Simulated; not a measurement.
# BH₂− (singlet): from Hartree-Fock to the top rungs at distance B1–H2 = 1.719 Å, aug-cc-pVDZ

Aim: climb from Hartree-Fock through coupled cluster and multireference methods for BH₂− (singlet) at one geometry and basis, and see what each rung misses.

Method: aug-cc-pVDZ, core rule «outside noble gas», up to 1 orbitals frozen; program: unnamed code, Gaussian basis.

Plan: UHF; CCSD(T) on RHF; CCSD(T) on UHF; BCCD(T) on RHF; CISD; CCSDT(Q) on RHF; CCSDT(Q) on UHF; CCSDTQ on RHF; CASSCF and MRCISD+Q, 2 electrons in 2 orbitals; CASSCF and NEVPT2, 2 electrons in 2 orbitals; CASSCF and MRCISD+Q, 6 electrons in 6 orbitals; CASSCF and NEVPT2, 6 electrons in 6 orbitals; Full CI.

## Step 1: What is computed

The geometry derives from a PBE0/def2-TZVPD stationary point (not a proven minimum). One bond is set to the value named and the two fragments are kept rigid.

3 atoms, charge -1, spin multiplicity 1.

Atoms are counted from 1 here; the program's logs count them from 0.

Bond lengths: B1–H3 1.247 Å.

In the tables R marks a restricted determinant and U an unrestricted one; 'pair' is the active space of 2 electrons in 2 orbitals; 'valence' is the active space of 6 electrons in 6 orbitals; energies count from the table's Hartree-Fock row.

## Step 2: UHF

Input file in.yaml:

```yaml
crystal:
  periodic: [false, false, false]
  atoms:
    - {symbol: B, position_ang: [0.000000, -0.146708, 0.028814]}
    - {symbol: H, position_ang: [0.000000, 0.935293, -1.306939]}
    - {symbol: H, position_ang: [0.000000, 0.638274, 0.997890]}
basis:
  gaussian: {orbitals: aug-cc-pVDZ}
total_charge: -1
magnetization: {spin_polarized: true, initial_magnetization: 0}
hamiltonian: {xc: hf}
output: {orbitals: {seedname: orbitals}}
```

The run is started by

```
$ dft run in.yaml --threads 1 --pin off --events-out ev --progress --plain --max-ram 4096MiB --backend cpu
```

What it wrote:

```text
Functional definition: HF
  name "HF"
  cite "Fock, Z. Phys. 61, 126 (1930) doi:10.1007/BF01340294"
  parent pbe
  exchange = exact_x
  correlation = 0
422 factors; their error is unknown
mean field evaluation 1: about -697.6548 eV, gradient 8.6e0 eV
mean field evaluation 2: about -698.6692 eV, gradient 3.4e0 eV
mean field evaluation 4: about -698.8524 eV, gradient 3.4e-1 eV
mean field evaluation 8: about -698.8641 eV, gradient 1.1e-1 eV
mean field evaluation 16: about -699.0286 eV, gradient 1.3e0 eV
mean field evaluation 32: about -698.8642 eV, gradient 1.9e-5 eV
mean field evaluation 64: about -691.2650 eV, gradient 8.4e0 eV
mean field evaluation 96: about -698.8591 eV, gradient 1.1e-1 eV
mean field -699.10524507 eV, -25.6916438858 hartree, gradient 2.6e-5 eV, S^2 0.614341; 6 other end points of the search recorded, 0 dependent functions left out
reference -699.10524507 eV, -25.6916438858 hartree; 4, 4 occupied and 37, 37 virtual orbitals, 422 factors
Total energy: -699.10524507 eV, -25.6916438858 hartree
```

It took 0.24 s on 1 thread of AMD EPYC 7R13, shared host.

From the report: ⟨S²⟩ of the determinant 0.614 (pure singlet: 0.00). The determinant is far from a pure spin state, so its energy mixes those of several spin states (harmless only where they are near-degenerate, as at dissociation).

The unrestricted solution breaks the spin symmetry, so the restricted determinant is unstable here.

## Step 3: CCSD(T) on RHF

Edit in.yaml of step 2 so:

```diff
@@ -9,4 +9,4 @@
 total_charge: -1
-magnetization: {spin_polarized: true, initial_magnetization: 0}
-hamiltonian: {xc: hf}
-output: {orbitals: {seedname: orbitals}}
+magnetization: {spin_polarized: false}
+correlation: {method: ccsd_t, electrons: outside_noble_gas}
+output: {forces: true}
```

Launched as before.

What it wrote (excerpt; [...] marks lines left out):

```text
Functional definition: HF
  name "HF"
  cite "Fock, Z. Phys. 61, 126 (1930) doi:10.1007/BF01340294"
  parent pbe
[...]
398 factors; integrals over basis functions are off by at most 1.1e-3 eV
[...]
mean field -698.86423409 eV, -25.6827868957 hartree, gradient 2.1e-6 eV, S^2 0.000000; 4 other end points of the search recorded, 0 dependent functions left out; unrestricted orbitals would lower it
determinant -698.86423409 eV, -25.6827868957 hartree, with singles and doubles -702.53068474 eV, -25.8175264717 hartree
determinant -695.08182060 eV, -25.5437857637 hartree, with singles and doubles -699.07997404 eV, -25.6907151924 hartree
1 core orbitals not correlated: weight in the atoms' cores, before any rotation towards them, 1.000 or more for the frozen orbitals, at most 0.000 for the correlated occupied ones
reference -698.86423409 eV, -25.6827868957 hartree; 3, 3 occupied and 37, 37 virtual orbitals, 398 factors
second order -2.83210857 eV of doubles, -0.00000000 eV of singles
cycle   1  -3.62396092 eV  change   -8.1e-2 eV  update   1.9e-2
[...]
cycle  11  -3.63048266 eV  change   -4.7e-7 eV  update   1.4e-6
perturbative correction -0.12161333 eV, -0.0044692076 hartree
[...]
Total energy: -702.61633008 eV, -25.8206738801 hartree
Atom 0 at     0.000000    -0.146708     0.028814 Å, force     0.000000     0.765824    -1.882406 eV/Å
Atom 1 at     0.000000     0.935293    -1.306939 Å, force    -0.000000    -1.202345     1.856464 eV/Å
Atom 2 at     0.000000     0.638274     0.997890 Å, force    -0.000000     0.436522     0.025942 eV/Å
Dipole moment:     0.000000     0.296660     0.322492 e Å
```

Wall time 0.67 s (1 thread of AMD EPYC 7R13, shared host).

From the report: correlation -3.7521 eV; T1 0.017; largest double amplitude 0.09.

## Step 4: CCSD(T) on UHF

Edit in.yaml of step 3 so:

```diff
@@ -9,3 +9,3 @@
 total_charge: -1
-magnetization: {spin_polarized: false}
+magnetization: {spin_polarized: true, initial_magnetization: 0}
 correlation: {method: ccsd_t, electrons: outside_noble_gas}
```

The command is unchanged.

What it wrote (excerpt; [...] marks lines left out):

```text
Functional definition: HF
  name "HF"
  cite "Fock, Z. Phys. 61, 126 (1930) doi:10.1007/BF01340294"
  parent pbe
[...]
398 factors; integrals over basis functions are off by at most 1.1e-3 eV
[...]
mean field -699.10524914 eV, -25.6916440353 hartree, gradient 2.7e-6 eV, S^2 0.614344; 13 other end points of the search recorded, 0 dependent functions left out
determinant -699.10524914 eV, -25.6916440353 hartree, with singles and doubles -702.42655921 eV, -25.8136999290 hartree
determinant -698.33137251 eV, -25.6632045936 hartree, with singles and doubles -701.69236131 eV, -25.7867186541 hartree
determinant -697.71014620 eV, -25.6403749480 hartree, with singles and doubles -700.56189902 eV, -25.7451749310 hartree
determinant -697.28334430 eV, -25.6246902675 hartree, with singles and doubles -700.07819260 eV, -25.7273990480 hartree
[...]
determinant -698.86423409 eV, -25.6827868957 hartree, with singles and doubles -702.49403753 eV, -25.8161797115 hartree
1 core orbitals not correlated: weight in the atoms' cores, before any rotation towards them, 1.000 or more for the frozen orbitals, at most 0.000 for the correlated occupied ones
reference -699.10524914 eV, -25.6916440353 hartree; 3, 3 occupied and 37, 37 virtual orbitals, 398 factors
second order -2.51603281 eV of doubles, -0.00000000 eV of singles
cycle   1  -3.30195331 eV  change   -4.0e-3 eV  update   1.1e-2
[...]
cycle  16  -3.37423968 eV  change   -2.1e-8 eV  update   5.9e-7
perturbative correction -0.11826320 eV, -0.0043460924 hartree
[...]
Total energy: -702.59775202 eV, -25.8199911490 hartree
Atom 0 at     0.000000    -0.146708     0.028814 Å, force    -0.000000     0.731630    -1.880711 eV/Å
Atom 1 at     0.000000     0.935293    -1.306939 Å, force     0.000000    -1.187553     1.857706 eV/Å
Atom 2 at     0.000000     0.638274     0.997890 Å, force     0.000000     0.455922     0.023005 eV/Å
Dipole moment:    -0.000000     0.306154     0.323429 e Å
```

It took 3.3 s on 1 thread of AMD EPYC 7R13, shared host.

From the report: ⟨S²⟩ of the determinant 0.614 (pure singlet: 0.00); correlation -3.4925 eV; T1 0.119; largest double amplitude 0.07. The determinant is far from a pure spin state, so its energy mixes those of several spin states (harmless only where they are near-degenerate, as at dissociation).

## Step 5: BCCD(T) on RHF

Edit in.yaml of step 4 so:

```diff
@@ -9,4 +9,3 @@
 total_charge: -1
-magnetization: {spin_polarized: true, initial_magnetization: 0}
-correlation: {method: ccsd_t, electrons: outside_noble_gas}
-output: {forces: true}
+magnetization: {spin_polarized: false}
+correlation: {method: bccd_t, electrons: outside_noble_gas}
```

Same command.

What it wrote (excerpt; [...] marks lines left out):

```text
Functional definition: HF
  name "HF"
  cite "Fock, Z. Phys. 61, 126 (1930) doi:10.1007/BF01340294"
  parent pbe
[...]
398 factors; integrals over basis functions are off by at most 1.1e-3 eV
[...]
mean field -698.86423409 eV, -25.6827868957 hartree, gradient 2.1e-6 eV, S^2 0.000000; 4 other end points of the search recorded, 0 dependent functions left out; unrestricted orbitals would lower it
determinant -698.86423409 eV, -25.6827868957 hartree, with singles and doubles -702.53068474 eV, -25.8175264717 hartree
determinant -695.08182060 eV, -25.5437857637 hartree, with singles and doubles -699.07997404 eV, -25.6907151924 hartree
1 core orbitals not correlated: weight in the atoms' cores, before any rotation towards them, 1.000 or more for the frozen orbitals, at most 0.000 for the correlated occupied ones
reference -698.86423409 eV, -25.6827868957 hartree; 3, 3 occupied and 37, 37 virtual orbitals, 398 factors
second order -2.83210857 eV of doubles, -0.00000000 eV of singles
cycle   1  -3.62126995 eV  change   -7.9e-2 eV  update   2.0e-2
[...]
cycle  10  -3.62459312 eV  change    9.2e-7 eV  update   4.2e-6
perturbative correction -0.12747856 eV, -0.0046847506 hartree
Total energy: -702.61630577 eV, -25.8206729865 hartree
```

It took 0.45 s on 1 thread of AMD EPYC 7R13, shared host.

From the report: correlation -3.7521 eV; largest double amplitude 0.09.

## Step 6: CISD

Edit in.yaml of step 5 so:

```diff
@@ -9,3 +9,2 @@
 total_charge: -1
-magnetization: {spin_polarized: false}
-correlation: {method: bccd_t, electrons: outside_noble_gas}
+correlation: {active_space: {ras: {orbitals: [3, 0, 37], electrons: 6, max_holes: 2, max_particles: 2}, fixed_orbitals: true}}
```

Launched as before.

What it wrote:

```text
Functional definition: HF
  name "HF"
  cite "Fock, Z. Phys. 61, 126 (1930) doi:10.1007/BF01340294"
  parent pbe
  exchange = exact_x
  correlation = 0
398 factors; integrals over basis functions are off by at most 1.1e-3 eV
mean field evaluation 1: about -697.6648 eV, gradient 1.2e1 eV
mean field evaluation 2: about -697.6647 eV, gradient 1.2e1 eV
mean field evaluation 4: about -698.8099 eV, gradient 1.7e0 eV
mean field evaluation 8: about -698.8642 eV, gradient 2.9e-3 eV
mean field evaluation 16: about -695.0818 eV, gradient 2.0e-2 eV
mean field evaluation 32: about -694.8461 eV, gradient 5.2e0 eV
mean field -698.86423409 eV, -25.6827868957 hartree, gradient 2.1e-6 eV, S^2 0.000000; 4 other end points of the search recorded, 0 dependent functions left out
reference -698.86423409 eV, -25.6827868957 hartree; 4, 4 occupied and 37, 37 virtual orbitals, 398 factors
state -702.30240573 eV, -25.8091373729 hartree
Total energy: -702.30240573 eV, -25.8091373729 hartree
```

Run time: 0.42 s. Hardware: 1 thread of AMD EPYC 7R13, shared host.

From the report: 9,610 determinants.

## Step 7: CCSDT(Q) on RHF

Edit in.yaml of step 6 so:

```diff
@@ -9,2 +9,3 @@
 total_charge: -1
-correlation: {active_space: {ras: {orbitals: [3, 0, 37], electrons: 6, max_holes: 2, max_particles: 2}, fixed_orbitals: true}}
+magnetization: {spin_polarized: false}
+correlation: {method: ccsdt_q, electrons: outside_noble_gas}
```

Same command.

What it wrote (excerpt; [...] marks lines left out):

```text
Functional definition: HF
  name "HF"
  cite "Fock, Z. Phys. 61, 126 (1930) doi:10.1007/BF01340294"
  parent pbe
[...]
675 factors; integrals over basis functions are off by at most 2.2e-7 eV
[...]
mean field -698.86423440 eV, -25.6827869069 hartree, gradient 2.1e-6 eV, S^2 0.000000; 4 other end points of the search recorded, 0 dependent functions left out; unrestricted orbitals would lower it
determinant -698.86423440 eV, -25.6827869069 hartree, with singles and doubles -702.53068620 eV, -25.8175265253 hartree
determinant -695.08182132 eV, -25.5437857901 hartree, with singles and doubles -699.07997734 eV, -25.6907153139 hartree
1 core orbitals not correlated: weight in the atoms' cores, before any rotation towards them, 1.000 or more for the frozen orbitals, at most 0.000 for the correlated occupied ones
reference -698.86423440 eV, -25.6827869069 hartree; 3, 3 occupied and 37, 37 virtual orbitals, 675 factors
second order -2.83211610 eV of doubles, -0.00000000 eV of singles
cycle   1  -3.36323253 eV  change   -5.3e-1 eV  update   7.7e-2
[...]
cycle  20  -3.78146680 eV  change   -4.6e-7 eV  update   2.9e-7
perturbative correction -0.00562715 eV, -0.0002067941 hartree
Total energy: -702.65132835 eV, -25.8219600425 hartree
```

Wall time 2 s (1 thread of AMD EPYC 7R13, shared host).

From the report: correlation -3.7871 eV; T1 0.018; largest double amplitude 0.10.

## Step 8: CCSDT(Q) on UHF

Edit in.yaml of step 7 so:

```diff
@@ -9,3 +9,3 @@
 total_charge: -1
-magnetization: {spin_polarized: false}
+magnetization: {spin_polarized: true, initial_magnetization: 0}
 correlation: {method: ccsdt_q, electrons: outside_noble_gas}
```

Launched as before.

What it wrote (excerpt; [...] marks lines left out):

```text
Functional definition: HF
  name "HF"
  cite "Fock, Z. Phys. 61, 126 (1930) doi:10.1007/BF01340294"
  parent pbe
[...]
675 factors; integrals over basis functions are off by at most 2.2e-7 eV
[...]
mean field -699.10524974 eV, -25.6916440572 hartree, gradient 2.3e-6 eV, S^2 0.614345; 13 other end points of the search recorded, 0 dependent functions left out
determinant -699.10524974 eV, -25.6916440572 hartree, with singles and doubles -702.42655925 eV, -25.8136999305 hartree
determinant -698.33137320 eV, -25.6632046190 hartree, with singles and doubles -701.69236076 eV, -25.7867186336 hartree
determinant -697.71014411 eV, -25.6403748713 hartree, with singles and doubles -700.56189706 eV, -25.7451748591 hartree
determinant -697.28334671 eV, -25.6246903558 hartree, with singles and doubles -700.07816969 eV, -25.7273982059 hartree
[...]
determinant -698.33137320 eV, -25.6632046190 hartree, with singles and doubles -701.67229528 eV, -25.7859812411 hartree
determinant -697.71014411 eV, -25.6403748713 hartree, with singles and doubles -700.56249263 eV, -25.7451967459 hartree
determinant -697.28334671 eV, -25.6246903558 hartree, with singles and doubles -700.07542670 eV, -25.7272974031 hartree
determinant -698.86423440 eV, -25.6827869069 hartree, with singles and doubles -702.49403272 eV, -25.8161795348 hartree
1 core orbitals not correlated: weight in the atoms' cores, before any rotation towards them, 1.000 or more for the frozen orbitals, at most 0.000 for the correlated occupied ones
reference -699.10524974 eV, -25.6916440572 hartree; 3, 3 occupied and 37, 37 virtual orbitals, 675 factors
second order -2.51603851 eV of doubles, -0.00000000 eV of singles
cycle   1  -3.00866266 eV  change   -4.9e-1 eV  update   7.4e-2
[...]
cycle  29  -3.53894028 eV  change   -3.0e-7 eV  update   3.3e-7
perturbative correction -0.00749983 eV, -0.0002756136 hartree
Total energy: -702.65168985 eV, -25.8219733274 hartree
```

Wall time 14 s (1 thread of AMD EPYC 7R13, shared host).

From the report: ⟨S²⟩ of the determinant 0.614 (pure singlet: 0.00); correlation -3.5464 eV; T1 0.156; largest double amplitude 0.10. The determinant is far from a pure spin state, so its energy mixes those of several spin states (harmless only where they are near-degenerate, as at dissociation).

## Step 9: CCSDTQ on RHF

Edit in.yaml of step 8 so:

```diff
@@ -9,3 +9,3 @@
 total_charge: -1
-magnetization: {spin_polarized: true, initial_magnetization: 0}
-correlation: {method: ccsdt_q, electrons: outside_noble_gas}
+magnetization: {spin_polarized: false}
+correlation: {method: ccsdtq, electrons: outside_noble_gas}
```

The run is started by

```
$ dft run in.yaml --threads 2 --pin off --events-out ev --progress --plain --max-ram 24576MiB --backend cuda --devices 0, --max-vram 18GiB
```

What it wrote (excerpt; [...] marks lines left out):

```text
Functional definition: HF
  name "HF"
  cite "Fock, Z. Phys. 61, 126 (1930) doi:10.1007/BF01340294"
  parent pbe
[...]
675 factors; integrals over basis functions are off by at most 2.2e-7 eV
[...]
mean field -698.86423440 eV, -25.6827869069 hartree, gradient 2.1e-6 eV, S^2 0.000000; 4 other end points of the search recorded, 0 dependent functions left out; unrestricted orbitals would lower it
determinant -698.86423440 eV, -25.6827869069 hartree, with singles and doubles -702.53068529 eV, -25.8175264920 hartree
determinant -695.08182132 eV, -25.5437857901 hartree, with singles and doubles -699.07997435 eV, -25.6907152041 hartree
1 core orbitals not correlated: weight in the atoms' cores, before any rotation towards them, 1.000 or more for the frozen orbitals, at most 0.000 for the correlated occupied ones
reference -698.86423440 eV, -25.6827869069 hartree; 3, 3 occupied and 37, 37 virtual orbitals, 675 factors
second order -2.83211610 eV of doubles, -0.00000000 eV of singles
cycle   1  -3.36323422 eV  change   -5.3e-1 eV  update   7.7e-2
[...]
cycle  21  -3.78817008 eV  change   -5.0e-7 eV  update   4.8e-7
Total energy: -702.65240447 eV, -25.8219995895 hartree
```

Wall time 10 s (1 × H100 (card shared with other runs) with 2 threads of AMD EPYC 7R13, shared host); peak host memory 0.81 GiB.

From the report: correlation -3.7882 eV; T1 0.018; largest double amplitude 0.10.

## Step 10: CASSCF and MRCISD+Q, 2 electrons in 2 orbitals

Edit in.yaml of step 9 so:

```diff
@@ -9,3 +9,2 @@
 total_charge: -1
-magnetization: {spin_polarized: false}
-correlation: {method: ccsdtq, electrons: outside_noble_gas}
+correlation: {method: fic_mrcisd_q, electrons: outside_noble_gas, active_space: {window: {electrons: 2, orbitals: 2}}}
```

The run is started by

```
$ dft run in.yaml --threads 1 --pin off --events-out ev --progress --plain --max-ram 4096MiB --backend cpu
```

What it wrote (excerpt; [...] marks lines left out):

```text
Functional definition: HF
  name "HF"
  cite "Fock, Z. Phys. 61, 126 (1930) doi:10.1007/BF01340294"
  parent pbe
[...]
398 factors; integrals over basis functions are off by at most 1.1e-3 eV
[...]
mean field -698.86423409 eV, -25.6827868957 hartree, gradient 2.1e-6 eV, S^2 0.000000; 4 other end points of the search recorded, 0 dependent functions left out; unrestricted orbitals would lower it
reference -698.86423409 eV, -25.6827868957 hartree; 4, 4 occupied and 37, 37 virtual orbitals, 398 factors
state -699.40784800 eV, -25.7027643382 hartree
contracted CI cycle   1: correlation 0.00000000 eV, 0.0000000000 hartree, residual 1.20e1 eV
contracted CI cycle   2: correlation -2.84036340 eV, -0.1043814297 hartree, residual 2.24e0 eV
contracted CI cycle   3: correlation -2.96352782 eV, -0.1089076386 hartree, residual 7.99e-1 eV
[...]
contracted CI cycle   4: correlation -3.02585170 eV, -0.1111979991 hartree, residual 3.07e-1 eV
contracted CI cycle   5: correlation -3.02841237 eV, -0.1112921020 hartree, residual 1.13e-1 eV
contracted CI cycle   6: correlation -3.02879552 eV, -0.1113061825 hartree, residual 4.66e-2 eV
contracted CI cycle   7: correlation -3.02886162 eV, -0.1113086116 hartree, residual 1.85e-2 eV
contracted CI cycle   8: correlation -3.02887231 eV, -0.1113090042 hartree, residual 7.89e-3 eV
contracted CI cycle   9: correlation -3.02887421 eV, -0.1113090741 hartree, residual 3.32e-3 eV
contracted CI cycle  10: correlation -3.02887457 eV, -0.1113090874 hartree, residual 1.48e-3 eV
contracted CI cycle  11: correlation -3.02887464 eV, -0.1113090899 hartree, residual 5.83e-4 eV
state -699.36286112 eV, -25.7011111011 hartree; corrected -702.64834732 eV, -25.8218504920 hartree
state -699.40784800 eV, -25.7027643382 hartree; corrected -702.66810428 eV, -25.8225765468 hartree
Total energy: -702.66810428 eV, -25.8225765468 hartree
```

Run time: 0.84 s. Hardware: 1 thread of AMD EPYC 7R13, shared host.

From the report: 4 determinants; active occupations 1.95, 0.05.

## Step 11: CASSCF and NEVPT2, 2 electrons in 2 orbitals

Edit in.yaml of step 10 so:

```diff
@@ -9,2 +9,2 @@
 total_charge: -1
-correlation: {method: fic_mrcisd_q, electrons: outside_noble_gas, active_space: {window: {electrons: 2, orbitals: 2}}}
+correlation: {method: sc_nevpt2, electrons: outside_noble_gas, active_space: {window: {electrons: 2, orbitals: 2}}}
```

Same command.

What it wrote (excerpt; [...] marks lines left out):

```text
Functional definition: HF
  name "HF"
  cite "Fock, Z. Phys. 61, 126 (1930) doi:10.1007/BF01340294"
  parent pbe
[...]
398 factors; integrals over basis functions are off by at most 1.1e-3 eV
[...]
mean field -698.86423409 eV, -25.6827868957 hartree, gradient 2.1e-6 eV, S^2 0.000000; 4 other end points of the search recorded, 0 dependent functions left out; unrestricted orbitals would lower it
reference -698.86423409 eV, -25.6827868957 hartree; 4, 4 occupied and 37, 37 virtual orbitals, 398 factors
state -699.40784800 eV, -25.7027643382 hartree
state -699.40784800 eV, -25.7027643382 hartree; corrected -701.75709429 eV, -25.7890975469 hartree
state -699.36286112 eV, -25.7011111011 hartree
state -699.36286112 eV, -25.7011111011 hartree; corrected -701.74435693 eV, -25.7886294576 hartree
state -699.40784800 eV, -25.7027643382 hartree; corrected -701.75709429 eV, -25.7890975469 hartree
Total energy: -701.75709429 eV, -25.7890975469 hartree
```

Run time: 0.54 s. Hardware: 1 thread of AMD EPYC 7R13, shared host.

From the report: 4 determinants; active occupations 1.95, 0.05.

(Part 1 of 2 ends here.)
